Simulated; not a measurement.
CH3NOS, closed shell: a nudged elastic band.

in.yaml

```yaml
crystal:
  periodic: [false, false, false]
  atoms:
    - {symbol: H, position_ang: [-0.914292, -1.565874, 0.713947]}
    - {symbol: N, position_ang: [-0.385366, -0.714567, 0.787850]}
    - {symbol: C, position_ang: [-0.063463, -0.067692, -0.354174]}
    - {symbol: S, position_ang: [0.875138, 1.436420, -0.038340]}
    - {symbol: O, position_ang: [-0.360570, -0.439776, -1.458165]}
    - {symbol: H, position_ang: [-0.121879, -0.370597, 1.692529]}
    - {symbol: H, position_ang: [0.970434, 1.721989, -1.343649]}
basis:
  gaussian: {orbitals: def2-SVP}
hamiltonian: {xc: pbe0, dispersion: d4}
neb:
  images: 1
  climbing: true
  max_iterations: 30
  initial_path: idpp
  final_atoms:
    - {symbol: H, position_ang: [-0.915235, -1.412818, -0.818549]}
    - {symbol: N, position_ang: [-0.314021, -0.637469, 1.218209]}
    - {symbol: C, position_ang: [-0.039865, -0.077825, 0.124416]}
    - {symbol: S, position_ang: [0.865133, 1.422546, -0.082250]}
    - {symbol: O, position_ang: [-0.434110, -0.603182, -1.044344]}
    - {symbol: H, position_ang: [0.042262, -0.137326, 2.024395]}
    - {symbol: H, position_ang: [0.795835, 1.445973, -1.421877]}
```

Launched with

```bash
dft run in.yaml --threads 2 --pin off --events-out ev --progress --plain --max-ram 4352MiB
```

The run's output:

```
Functional definition: PBE0
  name "PBE0"
  cite "Adamo & Barone, J. Chem. Phys. 110, 6158 (1999) doi:10.1063/1.478522"
  cite "Perdew, Burke & Ernzerhof, Phys. Rev. Lett. 77, 3865 (1996) doi:10.1103/PhysRevLett.77.3865"
  parent pbe
  parameter a = 0.25
  parameter kappa = 0.804
  parameter beta = 0.06672455060314922
  exchange = (1 - a)*pbe_x(kappa = kappa, mu = beta*pi^2/3) + a*exact_x
  correlation = pbe_c(beta = beta)
808 factors; integrals over basis functions are off by at most 3.7e-4 eV
mean field evaluation 1: about -15437.5564 eV, gradient 5.4e1 eV
mean field evaluation 2: about -15426.8985 eV, gradient 9.1e1 eV
mean field evaluation 4: about -15442.9667 eV, gradient 4.9e0 eV
mean field evaluation 8: about -15443.0489 eV, gradient 9.3e-2 eV
mean field evaluation 16: about -15443.0490 eV, gradient 7.2e-6 eV
mean field -15443.04895956 eV, -567.5215815892 hartree, gradient 7.2e-6 eV, S^2 0.000000; 0 other end points of the search recorded, 0 dependent functions left out
the calculation of the forces begins
reference -15443.04897664 eV, -567.5215822170 hartree; 20, 20 occupied and 55, 55 virtual orbitals, 808 factors
810 factors; integrals over basis functions are off by at most 9.1e-4 eV
mean field evaluation 32: about -15442.2653 eV, gradient 1.1e-5 eV
mean field -15442.26525741 eV, -567.4927810663 hartree, gradient 1.1e-5 eV, S^2 0.000000; 0 other end points of the search recorded, 0 dependent functions left out
the calculation of the forces begins
reference -15442.26527594 eV, -567.4927817473 hartree; 20, 20 occupied and 55, 55 virtual orbitals, 810 factors
WARN: NEB end point (image 0): max|allowed force component| = 2.901e-1 eV/Å (the criterion of neb.relax_end_points is 1.000e-2). That is over neb.f_tol: it is no minimum, so the barrier can be far off. Relax it first
WARN: NEB end point (image 2): max|allowed force component| = 2.203e-1 eV/Å (the criterion of neb.relax_end_points is 1.000e-2). That is over neb.f_tol: it is no minimum, so the barrier can be far off. Relax it first
808 factors; integrals over basis functions are off by at most 5.8e-4 eV
mean field -15439.82628992 eV, -567.4031506643 hartree, gradient 1.8e-5 eV, S^2 0.000000; 0 other end points of the search recorded, 0 dependent functions left out
the calculation of the forces begins
reference -15439.82630792 eV, -567.4031513258 hartree; 20, 20 occupied and 55, 55 virtual orbitals, 808 factors
NEB iter   1: max|band force component| = 2.913e0 eV/Å  barrier→ = 3.2149 eV  barrier← = 2.4322 eV  Δτ_max = 0.2000 Å  (81 SCF iters)
NEB iter   2: max|band force component| = 1.629e0 eV/Å  barrier→ = 2.3275 eV  barrier← = 1.5447 eV  Δτ_max = 0.2000 Å  (31 SCF iters)
NEB iter   3: max|band force component| = 4.329e0 eV/Å  barrier→ = 2.2265 eV  barrier← = 1.4437 eV  Δτ_max = 0.1000 Å  (31 SCF iters)
NEB iter   4: max|band force component| = 4.398e0 eV/Å  barrier→ = 2.1414 eV  barrier← = 1.3587 eV  Δτ_max = 0.0497 Å  (31 SCF iters)
NEB iter   5: max|band force component| = 8.433e-1 eV/Å  barrier→ = 1.9393 eV  barrier← = 1.1565 eV  Δτ_max = 0.0296 Å  (31 SCF iters)
NEB iter   6: max|band force component| = 1.905e0 eV/Å  barrier→ = 1.9426 eV  barrier← = 1.1598 eV  CI = image 1  Δτ_max = 0.0998 Å  (31 SCF iters)
NEB iter   7: max|band force component| = 5.336e-1 eV/Å  barrier→ = 2.0830 eV  barrier← = 1.3002 eV  CI = image 1  Δτ_max = 0.0506 Å  (32 SCF iters)
NEB iter   8: max|band force component| = 3.614e-1 eV/Å  barrier→ = 2.0690 eV  barrier← = 1.2863 eV  CI = image 1  Δτ_max = 0.0708 Å  (32 SCF iters)
NEB iter   9: max|band force component| = 3.289e-1 eV/Å  barrier→ = 2.0664 eV  barrier← = 1.2837 eV  CI = image 1  Δτ_max = 0.0423 Å  (31 SCF iters)
NEB iter  10: max|band force component| = 7.891e-2 eV/Å  barrier→ = 2.0556 eV  barrier← = 1.2729 eV  CI = image 1  Δτ_max = 0.0035 Å  (32 SCF iters)
NEB iter  11: max|band force component| = 3.982e-2 eV/Å  barrier→ = 2.0553 eV  barrier← = 1.2725 eV  CI = image 1  Δτ_max = 0.0000 Å  (676 SCF iters)
Total energy: -15441.10061499 eV, -567.4499812470 hartree
Atom 0 at    -0.815000    -1.328769    -0.059880 Å, force     0.006860     0.019358    -0.001494 eV/Å
Atom 1 at    -0.343650    -0.663672     0.994845 Å, force     0.013303     0.023431    -0.002191 eV/Å
Atom 2 at    -0.009407    -0.004627    -0.078949 Å, force     0.012594     0.020766    -0.037133 eV/Å
Atom 3 at     0.897398     1.490246    -0.179001 Å, force    -0.023564    -0.039615     0.012383 eV/Å
Atom 4 at    -0.456764    -0.632031    -1.099137 Å, force     0.000879    -0.007955     0.018144 eV/Å
Atom 5 at    -0.121679    -0.399772     1.948230 Å, force    -0.009197    -0.018715     0.015846 eV/Å
Atom 6 at     0.849104     1.538528    -1.526110 Å, force    -0.000875     0.002731    -0.005554 eV/Å
Dipole moment:     0.154171     0.227383     0.214979 e Å

[the SCF lines of later steps are left out]
```

Hardware: 2 CPU threads of an Arm Neoverse V1, shared host. Wall time about 42 s.


The run ended normally. One image cannot map a path; it gives at best a single point between the ends.